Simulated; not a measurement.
# AlBH2 (singlet): correlated methods under varied settings

What do other methods and options give for AlBH2 (singlet) at this geometry, and how long do they take?

Method: the settings change from run to run; program: unnamed code, Gaussian basis.

13 further runs of the same task are left out: 6 that didn't finish, 7 set aside as unsound or not needed. Runs told in other sessions of the task aren't counted.

## 1. The system

The geometry is a PBE0/def2-TZVP stationary point (not a proven minimum).

4 atoms, charge 0, spin multiplicity 1.

Atoms are counted from 1 here; the program's logs count them from 0.

Bond lengths: B1–Al2 2.240 Å, B1–H3 1.206 Å, B1–H4 1.206 Å. Angles: Al2–B1–H3 123.6°, Al2–B1–H4 123.6°, H3–B1–H4 112.9°.

Geometry (Å):

```xyz
4

B     0.00000    0.00000    1.48479
Al    0.00000    0.00000   -0.75567
H     0.00000    1.00498    2.15142
H     0.00000   -1.00498    2.15142
```

## 2. CCSD on RHF/pcseg-2

Input file in.yaml:

```yaml
crystal:
  periodic: [false, false, false]
  atoms:
    - {symbol: B, position_ang: [0.000000, 0.000000, 1.484785]}
    - {symbol: Al, position_ang: [0.000000, 0.000000, -0.755666]}
    - {symbol: H, position_ang: [0.000000, 1.004980, 2.151421]}
    - {symbol: H, position_ang: [0.000000, -1.004980, 2.151421]}
basis:
  gaussian: {orbitals: pcseg-2}
magnetization: {spin_polarized: false}
correlation: {method: ccsd, electrons: valence}
output: {forces: true}
```

Run with:

```sh
dft run in.yaml --threads 1 --pin off --events-out ev --progress --plain --max-ram 2393MiB
```

What it wrote (excerpt; [...] marks lines left out):

```text
Functional definition: HF
  name "HF"
  cite "Fock, Z. Phys. 61, 126 (1930) doi:10.1007/BF01340294"
  parent pbe
[...]
554 factors; integrals over basis functions are off by at most 1.5e-3 eV
[...]
mean field -7284.07384677 eV, -267.6847765462 hartree, gradient 7.3e-6 eV, S^2 0.000000; 2 other end points of the search recorded, 0 dependent functions left out; unrestricted orbitals would lower it
6 core orbitals not correlated: weight in the atoms' cores, before any rotation towards them, 1.000 or more for the frozen orbitals, at most 0.000 for the correlated occupied ones
reference -7284.07384677 eV, -267.6847765462 hartree; 4, 4 occupied and 82, 82 virtual orbitals, 554 factors
second order -3.98232966 eV of doubles, -0.00000000 eV of singles
cycle   1  -4.59338177 eV  change   -6.1e-1 eV  update   7.6e-2
[...]
cycle  13  -4.90379217 eV  change    4.8e-7 eV  update   1.0e-6
[...]
Total energy: -7288.97763894 eV, -267.8649875846 hartree
Atom 0 at     0.000000     0.000000     1.484785 Å, force    -0.000000     0.000000    -0.016595 eV/Å
Atom 1 at     0.000000     0.000000    -0.755666 Å, force    -0.000000     0.000000     0.139010 eV/Å
Atom 2 at     0.000000     1.004980     2.151421 Å, force     0.000000    -0.098458    -0.061208 eV/Å
Atom 3 at     0.000000    -1.004980     2.151421 Å, force     0.000000     0.098458    -0.061208 eV/Å
Dipole moment:    -0.000000    -0.000000     0.008075 e Å
```

It took 6 s on 1 thread of Arm Neoverse V1, shared host; peak memory 0.29 GiB.

From the report: correlation -4.9038 eV; T1 0.015; largest double amplitude 0.08.

## 3. CISD/STO-3G

in.yaml: that of step 2 with these lines changed.

```diff
@@ -8,5 +8,4 @@
 basis:
-  gaussian: {orbitals: pcseg-2}
-magnetization: {spin_polarized: false}
-correlation: {method: ccsd, electrons: valence}
+  gaussian: {orbitals: STO-3G}
+correlation: {active_space: {ras: {orbitals: [10, 0, 6], electrons: 20, max_holes: 2, max_particles: 2}, fixed_orbitals: true}}
 output: {forces: true}
```

The command is unchanged.

What it wrote (excerpt; [...] marks lines left out):

```text
Functional definition: HF
  name "HF"
  cite "Fock, Z. Phys. 61, 126 (1930) doi:10.1007/BF01340294"
  parent pbe
[...]
180 factors; integrals over basis functions are off by at most 1.4e-4 eV
[...]
mean field -7195.24966494 eV, -264.4205480713 hartree, gradient 2.9e-6 eV, S^2 0.000000; 1 other end points of the search recorded, 0 dependent functions left out
reference -7195.24966494 eV, -264.4205480713 hartree; 10, 10 occupied and 6, 6 virtual orbitals, 180 factors
state -7197.60414605 eV, -264.5070736559 hartree
[...]
Total energy: -7197.60414605 eV, -264.5070736559 hartree
Atom 0 at     0.000000     0.000000     1.484785 Å, force    -0.000000    -0.000000    -0.981492 eV/Å
Atom 1 at     0.000000     0.000000    -0.755666 Å, force     0.000000     0.000000     1.167313 eV/Å
Atom 2 at     0.000000     1.004980     2.151421 Å, force     0.000000    -0.468379    -0.092911 eV/Å
Atom 3 at     0.000000    -1.004980     2.151421 Å, force     0.000000     0.468379    -0.092911 eV/Å
Dipole moment:    -0.000000     0.000000    -0.488652 e Å
```

Wall time 0.45 s (1 thread of Arm Neoverse V1, shared host).

From the report: 1,373 determinants.

## 4. HF/aug-cc-pVDZ

in.yaml: that of step 3 with these lines changed.

```diff
@@ -8,4 +8,6 @@
 basis:
-  gaussian: {orbitals: STO-3G}
-correlation: {active_space: {ras: {orbitals: [10, 0, 6], electrons: 20, max_holes: 2, max_particles: 2}, fixed_orbitals: true}}
-output: {forces: true}
+  gaussian: {orbitals: aug-cc-pVDZ}
+magnetization: {spin_polarized: false}
+hamiltonian: {xc: hf}
+accuracy: high
+output: {orbitals: {seedname: orbitals}}
```

The command is unchanged.

What it wrote:

```text
Functional definition: HF
  name "HF"
  cite "Fock, Z. Phys. 61, 126 (1930) doi:10.1007/BF01340294"
  parent pbe
  exchange = exact_x
  correlation = 0
1288 factors; integrals over basis functions are off by at most 3.8e-9 eV
mean field evaluation 1: about -7282.9268 eV, gradient 1.3e1 eV
mean field evaluation 2: about -7282.9272 eV, gradient 1.3e1 eV
mean field evaluation 4: about -7283.9943 eV, gradient 1.3e0 eV
mean field evaluation 8: about -7284.0118 eV, gradient 4.6e-4 eV
mean field evaluation 16: about -7278.3579 eV, gradient 2.0e1 eV
mean field -7284.01180140 eV, -267.6824964208 hartree, gradient 9.1e-9 eV, S^2 0.000000; 0 other end points of the search recorded, 0 dependent functions left out
reference -7284.01180140 eV, -267.6824964208 hartree; 10, 10 occupied and 58, 58 virtual orbitals, 1288 factors
Total energy: -7284.01180140 eV, -267.6824964208 hartree
```

Run time: 1.1 s. Hardware: 1 thread of Arm Neoverse V1, shared host.

## 5. CCSDT(Q) on RHF/cc-pVDZ

in.yaml: that of step 4 with these lines changed.

```diff
@@ -8,6 +8,5 @@
 basis:
-  gaussian: {orbitals: aug-cc-pVDZ}
+  gaussian: {orbitals: cc-pVDZ}
 magnetization: {spin_polarized: false}
-hamiltonian: {xc: hf}
-accuracy: high
-output: {orbitals: {seedname: orbitals}}
+correlation: {method: ccsdt_q, electrons: valence, diis_vectors: 4}
+scf: {lower_state_search: light}
```

The command is unchanged.

What it wrote (excerpt; [...] marks lines left out):

```text
Functional definition: HF
  name "HF"
  cite "Fock, Z. Phys. 61, 126 (1930) doi:10.1007/BF01340294"
  parent pbe
[...]
776 factors; integrals over basis functions are off by at most 2.1e-7 eV
[...]
mean field -7283.98062805 eV, -267.6813508215 hartree, gradient 1.4e-6 eV, S^2 0.000000; 4 other end points of the search recorded, 0 dependent functions left out; unrestricted orbitals would lower it
determinant -7283.98062805 eV, -267.6813508215 hartree, with singles and doubles -7288.41457356 eV, -267.8442953136 hartree
determinant -7280.42700113 eV, -267.5507574409 hartree, with singles and doubles -7285.53189162 eV, -267.7383587063 hartree
6 core orbitals not correlated: weight in the atoms' cores, before any rotation towards them, 1.000 or more for the frozen orbitals, at most 0.000 for the correlated occupied ones
reference -7283.98062805 eV, -267.6813508215 hartree; 4, 4 occupied and 32, 32 virtual orbitals, 776 factors
second order -3.40458618 eV of doubles, -0.00000000 eV of singles
cycle   1  -4.11071387 eV  change   -7.1e-1 eV  update   8.3e-2
[...]
cycle  23  -4.55747483 eV  change   -1.9e-7 eV  update   6.9e-7
perturbative correction -0.00528310 eV, -0.0001941504 hartree
Total energy: -7288.54338599 eV, -267.8490290829 hartree
```

Wall time 3 s (1 thread of Arm Neoverse V1, shared host).

From the report: correlation -4.5628 eV; T1 0.013; largest double amplitude 0.11.

## 6. NEVPT2(6,5)/STO-3G

in.yaml: that of step 5 with these lines changed.

```diff
@@ -8,5 +8,3 @@
 basis:
-  gaussian: {orbitals: cc-pVDZ}
-magnetization: {spin_polarized: false}
-correlation: {method: ccsdt_q, electrons: valence, diis_vectors: 4}
-scf: {lower_state_search: light}
+  gaussian: {orbitals: STO-3G}
+correlation: {method: sc_nevpt2, electrons: valence, active_space: {window: {electrons: 6, orbitals: 5}}}
```

Launched as before.

What it wrote (excerpt; [...] marks lines left out):

```text
Functional definition: HF
  name "HF"
  cite "Fock, Z. Phys. 61, 126 (1930) doi:10.1007/BF01340294"
  parent pbe
[...]
180 factors; integrals over basis functions are off by at most 1.4e-4 eV
[...]
mean field -7195.24966494 eV, -264.4205480713 hartree, gradient 2.9e-6 eV, S^2 0.000000; 1 other end points of the search recorded, 0 dependent functions left out; unrestricted orbitals would lower it
reference -7195.24966494 eV, -264.4205480713 hartree; 10, 10 occupied and 6, 6 virtual orbitals, 180 factors
state -7196.02676918 eV, -264.4491061254 hartree
state -7196.02676918 eV, -264.4491061254 hartree; corrected -7196.92186131 eV, -264.4820001544 hartree
state -7195.96617169 eV, -264.4468792085 hartree
state -7195.96617169 eV, -264.4468792085 hartree; corrected -7196.94372121 eV, -264.4828034908 hartree
state -7195.96617169 eV, -264.4468792085 hartree; corrected -7196.94372121 eV, -264.4828034908 hartree
the orbitals are reached from a further start. From the first start the search ends at -7196.02673666 eV, -264.4491049300 hartree
WARN: 1 active orbitals are nearly empty or full. The corrections depend on them more than the energy does, and are more stable in an active space without them
WARN: the results are in doubt because another end's mean lies 0.061 eV lower, and its corrected mean 0.022 eV higher
Total energy: -7196.94372121 eV, -264.4828034908 hartree
In doubt: another end's mean lies 0.061 eV lower, and its corrected mean 0.022 eV higher
```

Wall time 0.27 s (1 thread of Arm Neoverse V1, shared host).

From the report: 28 determinants; active occupations 2.00, 2.00, 1.92, 0.04, 0.04. Mind the lines of doubt at the end of the log.

## 7. BCCD on UHF/def2-mTZVP

in.yaml: that of step 6 with these lines changed.

```diff
@@ -8,3 +8,6 @@
 basis:
-  gaussian: {orbitals: STO-3G}
-correlation: {method: sc_nevpt2, electrons: valence, active_space: {window: {electrons: 6, orbitals: 5}}}
+  gaussian: {orbitals: def2-mTZVP}
+magnetization: {spin_polarized: true, initial_magnetization: 0}
+hamiltonian: {pseudopotentials: {relativity: none}}
+correlation: {method: bccd, electrons: outside_noble_gas}
+output: {forces: true}
```

The command is unchanged.

What it wrote (excerpt; [...] marks lines left out):

```text
Functional definition: HF
  name "HF"
  cite "Fock, Z. Phys. 61, 126 (1930) doi:10.1007/BF01340294"
  parent pbe
[...]
439 factors; integrals over basis functions are off by at most 9.4e-4 eV
[...]
mean field -7284.22424366 eV, -267.6903035298 hartree, gradient 2.3e-6 eV, S^2 0.560293; 18 other end points of the search recorded, 0 dependent functions left out
determinant -7284.22424366 eV, -267.6903035298 hartree, with singles and doubles -7287.84070830 eV, -267.8232061542 hartree
determinant -7283.42916277 eV, -267.6610848460 hartree, with singles and doubles -7287.02790030 eV, -267.7933360112 hartree
determinant -7282.52012612 eV, -267.6276783655 hartree, with singles and doubles -7285.94749561 eV, -267.7536318710 hartree
determinant -7281.28600939 eV, -267.5823254121 hartree, with singles and doubles -7284.64114213 eV, -267.7056242662 hartree
determinant -7281.28104130 eV, -267.5821428381 hartree, with singles and doubles -7284.75750554 eV, -267.7099005425 hartree
6 core orbitals not correlated: weight in the atoms' cores, before any rotation towards them, 1.000 or more for the frozen orbitals, at most 0.000 for the correlated occupied ones
reference -7284.22424366 eV, -267.6903035298 hartree; 4, 4 occupied and 37, 37 virtual orbitals, 439 factors
second order -2.70955706 eV of doubles, -0.00000000 eV of singles
cycle   1  -3.64781750 eV  change   -1.7e-1 eV  update   3.7e-2
[...]
cycle  25  -3.66783466 eV  change   -1.6e-7 eV  update   1.7e-7
[...]
Total energy: -7287.89207832 eV, -267.8250939676 hartree
Atom 0 at     0.000000     0.000000     1.484785 Å, force     0.000000    -0.000000     0.000493 eV/Å
Atom 1 at     0.000000     0.000000    -0.755666 Å, force     0.000000     0.000000     0.125868 eV/Å
Atom 2 at     0.000000     1.004980     2.151421 Å, force    -0.000000    -0.087880    -0.063181 eV/Å
Atom 3 at     0.000000    -1.004980     2.151421 Å, force    -0.000000     0.087880    -0.063181 eV/Å
Dipole moment:    -0.000000     0.000000    -0.000163 e Å
```

Wall time 6 s (1 thread of Arm Neoverse V1, shared host).

From the report: ⟨S²⟩ of the determinant 0.560 (pure singlet: 0.00); correlation -3.6678 eV; largest double amplitude 0.09. 

## 8. The runs in one table

 † marks a result that the program doubts.

```
                  level         correlated  functions  energy (eV)    time
    CCSD on RHF/pcseg-2            valence         92   -7288.9776     6 s
            CISD/STO-3G                all         16   -7197.6041  0.45 s
         HF/aug-cc-pVDZ                            68   -7284.0118   1.1 s
CCSDT(Q) on RHF/cc-pVDZ            valence         42   -7288.5434     3 s
   NEVPT2(6,5)/STO-3G †            valence         16   -7196.9437  0.27 s
 BCCD on UHF/def2-mTZVP  outside noble gas         47   -7287.8921     6 s
```

## 9. What came out

| quantity | value |
| --- | --- |
| runs | 6 |
| quickest | NEVPT2(6,5)/STO-3G †, 0.27 s |
| slowest | CCSD on RHF/pcseg-2, 6 s |

**Reading.** Total energies in different bases, with other cores or another treatment of relativity can't be set against each other. CCSD on RHF/pcseg-2 took 22 times as long as NEVPT2(6,5)/STO-3G †; the jobs differ in more than the method.
